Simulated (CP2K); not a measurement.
# HF/aug-cc-pVDZ run of C2H5F (SMILES CCF)

What is the energy change on altering one bond length of C2H5F at HF/aug-cc-pVDZ? 

The calculation is run with CP2K 2026.2.

**The experiment to reproduce.**

NIST CCCBDB quotes, for the gas: dipole moment 1.96 D.

How close the calculation comes is told below.

## Step 1: The molecule

The species is C2H5F (8 atoms), meant as a singlet with charge 0. As SMILES, `CCF`. The shape is that of a PBE0-D4/def2-TZVP optimisation.

Bond lengths: C1–C2 1.504 Å, C2–F3 1.386 Å, C1–H4 1.093 Å, C1–H5 1.092 Å, C1–H6 1.091 Å, C2–H7 1.094 Å, C2–H8 1.094 Å. Some angles: C1–C2–F3 110.1°, C1–C2–H7 111.6°, C1–C2–H8 111.6°, F3–C2–H7 107.4°, F3–C2–H8 107.4°, C2–C1–H4 109.9°, C2–C1–H5 110.8°, C2–C1–H6 110.8°, H7–C2–H8 108.6°, H4–C1–H5 108.4°.

## Step 2: A single-point energy at HF/aug-cc-pVDZ

molecule.inp reads:

```
&GLOBAL
  PROJECT molecule
  RUN_TYPE ENERGY
  PRINT_LEVEL MEDIUM
&END GLOBAL

&FORCE_EVAL
  METHOD QS
  &DFT
    BASIS_SET_FILE_NAME ./aug_cc_pvdz.basis
    POTENTIAL_FILE_NAME POTENTIAL
    &QS
      METHOD GAPW
      EPS_DEFAULT 1.0E-10
    &END QS
    &MGRID
      CUTOFF 280
      REL_CUTOFF 50
      NGRIDS 4
    &END MGRID
    ! cluster boundary conditions
    &POISSON
      PERIODIC NONE
      POISSON_SOLVER WAVELET
    &END POISSON
    &SCF
      SCF_GUESS ATOMIC
      EPS_SCF 1.0E-06
      MAX_SCF 30
      &OT
        MINIMIZER CG
        PRECONDITIONER FULL_ALL
      &END OT
      &OUTER_SCF
        EPS_SCF 1.0E-06
        MAX_SCF 5
      &END OUTER_SCF
    &END SCF
    &XC
      &XC_FUNCTIONAL NONE
      &END XC_FUNCTIONAL
      ! exact exchange
      &HF
        FRACTION 1
        &SCREENING
          EPS_SCHWARZ 1.0E-10
        &END SCREENING
        &MEMORY
          MAX_MEMORY 1050
        &END MEMORY
      &END HF
    &END XC
    ! extra output
    &PRINT
      &MOMENTS
        PERIODIC F
        REFERENCE COM
        MAX_MOMENT 1
      &END MOMENTS
      &MO_CUBES
        NLUMO 1
        NHOMO -1
        WRITE_CUBE F
      &END MO_CUBES
      &LOWDIN ON
      &END LOWDIN
      &HIRSHFELD OFF
      &END HIRSHFELD
      &MO_MOLDEN ON
        NDIGITS 8
        NLUMO 1
      &END MO_MOLDEN
    &END PRINT
  &END DFT
  &SUBSYS
    ! box in angstrom
    &CELL
      ABC 14.7 14.7 14.7
      PERIODIC NONE
    &END CELL
    &COORD
      SCALED T
      C    0.46317007   0.53987415   0.48287075
      C    0.51827891   0.46055442   0.51655102
      F    0.60568707   0.48862925   0.53804762
      H    0.39431293   0.51745918   0.46600000
      H    0.49380272   0.56923469   0.42193197
      H    0.45850340   0.59267007   0.53487075
      H    0.52410204   0.40732993   0.46482993
      H    0.48870748   0.43083333   0.57806803
    &END COORD
    &KIND C
      BASIS_SET aug-cc-pVDZ
      POTENTIAL ALL
      LEBEDEV_GRID 194
      RADIAL_GRID 100
    &END KIND
    &KIND F
      BASIS_SET aug-cc-pVDZ
      POTENTIAL ALL
      LEBEDEV_GRID 194
      RADIAL_GRID 100
    &END KIND
    &KIND H
      BASIS_SET aug-cc-pVDZ
      POTENTIAL ALL
      LEBEDEV_GRID 194
      RADIAL_GRID 100
    &END KIND
  &END SUBSYS
&END FORCE_EVAL
```

Run with:

```
$ OMP_NUM_THREADS=1 cp2k.psmp -i molecule.inp -o molecule.out
```

Log:

```text
CP2K| version string:                                       CP2K version 2026.2
[...]
 GLOBAL| Method name                                                        CP2K
[...]
 GLOBAL| Run type                                                         ENERGY
[...]
 DFT| Spin restricted Kohn-Sham (RKS) calculation                            RKS
 DFT| Multiplicity                                                             1
[...]
 DFT| Charge                                                                   0
[...]
 QS| Method:                                                                GAPW
[...]
 QS| Density cutoff [a.u.]:                                                140.0
[...]
 QS| Relative density cutoff [a.u.]:                                        25.0
[...]
                             - Atoms:                                          8
[...]
                             - Spherical basis functions:                    114
[...]
 Number of electrons:                                                         26
[...]
     1 OT CG       0.15E+00    8.2     0.49893278      -151.5401798065 -1.52E+02
[...]
     8 OT CG       0.26E+00    2.0     0.00000095      -178.1036138305 -1.90E-09
  *** SCF run converged in     8 steps ***
[...]
  Overlap energy of the core charge distribution:               0.00000417932580
  Self energy of the core charge distribution:               -169.84125271724756
  Core Hamiltonian energy:                                    -16.91895778960517
  Hartree energy:                                              46.41705959813226
  Exchange-correlation energy:                                  0.00000000000000
  Hartree-Fock Exchange energy:                               -22.24231833085199
[...]
 WARNING : did not converge in ot_eigensolver
 number of iterations          299  exceeded maximum
 current gradient / target gradient   5.7526682640796003E-004  /    1.0000000000000001E-005
[...]
                     Mulliken Population Analysis
 #  Atom  Element  Kind  Atomic population                           Net charge
       1     C        1          5.849792                              0.150208
       2     C        1          5.195268                              0.804732
       3     F        2          9.610499                             -0.610499
       4     H        3          1.018118                             -0.018118
       5     H        3          1.037370                             -0.037370
       6     H        3          1.037546                             -0.037546
       7     H        3          1.125739                             -0.125739
       8     H        3          1.125669                             -0.125669
 # Total charge                             26.000000                  0.000000
[...]
  Dipole moment [Debye]
    X= -0.2007622E+01 Y= -0.4373917E+00 Z= -0.5367387E+00  Total=      2.1236632
[...]
 HOMO - LUMO gap [eV] :   14.444816
 ENERGY| Total FORCE_EVAL ( QS ) energy [hartree]           -178.103613830487149
[...]
```

Wall time 2.5 min (1 thread of Arm Neoverse V1, shared host); peak memory 1.2 GiB.

## Step 3: The distorted shape at the same level

job.inp reads:

```
&GLOBAL
 PROJECT job
 RUN_TYPE ENERGY
 PRINT_LEVEL MEDIUM
&END
&FORCE_EVAL
 METHOD QS
 &DFT
  BASIS_SET_FILE_NAME ./aug_cc_pvdz.basis
  POTENTIAL_FILE_NAME POTENTIAL
  &QS
   METHOD GAPW
   EPS_DEFAULT 1.0E-10
  &END
  &MGRID
   CUTOFF 280
   REL_CUTOFF 50
   NGRIDS 4
  &END
  &POISSON
   PERIODIC NONE
   POISSON_SOLVER WAVELET
  &END
  &SCF
   SCF_GUESS ATOMIC
   EPS_SCF 1.0E-07
   MAX_SCF 80
   ADDED_MOS 10
   &DIAGONALIZATION
    ALGORITHM STANDARD
   &END
   &MIXING
    METHOD DIRECT_P_MIXING
    ALPHA 0.4
   &END
  &END
  &XC
   &XC_FUNCTIONAL NONE
   &END
   &HF
    FRACTION 1
    &SCREENING
     EPS_SCHWARZ 1.0E-10
    &END
    &MEMORY
     MAX_MEMORY 1050
    &END
   &END
  &END
  &PRINT
   &MOMENTS
    PERIODIC F
    REFERENCE COM
    MAX_MOMENT 1
   &END
   &MO ON
    ENERGIES T
    OCCUPATION_NUMBERS T
    NDIGITS 6
    &EACH
     QS_SCF 0
    &END
    ADD_LAST NUMERIC
   &END
   &LOWDIN ON
   &END
   &HIRSHFELD OFF
   &END
  &END
 &END
 &SUBSYS
  &CELL
   ABC 14.7 14.7 14.7
   PERIODIC NONE
  &END
  &COORD
   C     -0.656833     0.351117     0.183265
   C      0.153267    -0.814883     0.678365
   F      1.438167    -0.402183     0.994365
   H     -1.669033     0.021617    -0.064735
   H      0.018600     0.998500    -1.160400
   H     -0.725433     1.127217     0.947665
   H      0.238867    -1.597283    -0.081935
   H     -0.281433    -1.251783     1.582665
  &END
  &TOPOLOGY
   &CENTER_COORDINATES
   &END
  &END
  &KIND C
   BASIS_SET aug-cc-pVDZ
   POTENTIAL ALL
   LEBEDEV_GRID 194
   RADIAL_GRID 100
  &END
  &KIND F
   BASIS_SET aug-cc-pVDZ
   POTENTIAL ALL
   LEBEDEV_GRID 194
   RADIAL_GRID 100
  &END
  &KIND H
   BASIS_SET aug-cc-pVDZ
   POTENTIAL ALL
   LEBEDEV_GRID 194
   RADIAL_GRID 100
  &END
 &END
&END
```

Run with:

```
$ OMP_NUM_THREADS=1 cp2k.psmp -i job.inp > job.out 2>&1
```

Log:

```text
CP2K| version string:                                       CP2K version 2026.2
[...]
 GLOBAL| Method name                                                        CP2K
[...]
 GLOBAL| Run type                                                         ENERGY
[...]
 DFT| Spin restricted Kohn-Sham (RKS) calculation                            RKS
 DFT| Multiplicity                                                             1
[...]
 DFT| Charge                                                                   0
[...]
 QS| Method:                                                                GAPW
[...]
 QS| Density cutoff [a.u.]:                                                140.0
[...]
 QS| Relative density cutoff [a.u.]:                                        25.0
[...]
                             - Atoms:                                          8
[...]
                             - Spherical basis functions:                    114
[...]
 Number of electrons:                                                         26
[...]
     1 P_Mix/Diag. 0.40E+00    8.1     0.74306528      -178.5962482672 -1.79E+02
[...]
    18 DIIS/Diag.  0.85E-07    2.0     0.00000005      -178.0205862738  5.68E-14
  *** SCF run converged in    18 steps ***
[...]
  Overlap energy of the core charge distribution:               0.00000333643435
  Self energy of the core charge distribution:               -169.84125271724756
  Core Hamiltonian energy:                                    -17.27354910039746
  Hartree energy:                                              46.73094799363663
  Exchange-correlation energy:                                  0.00000000000000
  Hartree-Fock Exchange energy:                               -22.08492764783490
[...]
                     Mulliken Population Analysis
 #  Atom  Element  Kind  Atomic population                           Net charge
       1     C        1          6.188223                             -0.188223
       2     C        1          5.168713                              0.831287
       3     F        2          9.602016                             -0.602016
       4     H        3          1.023925                             -0.023925
       5     H        3          0.745211                              0.254789
       6     H        3          1.043450                             -0.043450
       7     H        3          1.109375                             -0.109375
       8     H        3          1.119088                             -0.119088
 # Total charge                             26.000000                  0.000000
[...]
  Dipole moment [Debye]
    X= -0.2211359E+01 Y= -0.8137725E+00 Z=  0.8985642E-01  Total=      2.3580514
 ENERGY| Total FORCE_EVAL ( QS ) energy [hartree]           -178.020586273817855
[...]
```

Run time: 43 s. Hardware: 1 thread of Arm Neoverse V1, shared host; peak memory 1.2 GiB.

## Step 4: Outcome

Level: HF/aug-cc-pVDZ.

| quantity | value |
| --- | --- |
| first shape: total energy | -178.10361 Eh |
| first shape: dipole moment | 2.12 D |
| first shape: HOMO energy | -13.44 eV |
| first shape: LUMO energy | 1.00 eV |
| first shape: HOMO–LUMO gap | 14.44 eV |
| distorted shape: total energy | -178.02059 Eh |
| distorted shape: dipole moment | 2.36 D |
| distorted shape: HOMO energy | -11.66 eV |
| distorted shape: LUMO energy | 0.91 eV |
| distorted shape: HOMO–LUMO gap | 12.57 eV |
| energy change with the C1–H5 bond stretched from 1.092 to 1.637 Å | 2.259 eV |

**Reading.** With the C1–H5 bond stretched from 1.092 to 1.637 Å the energy rises by 2.26 eV (52 kcal/mol). The first shape isn't relaxed at this level, so the change isn't measured from a minimum. Experiment gives 1.96 D for the dipole moment (NIST CCCBDB), so the computed value is 0.16 D (8 %) too high.
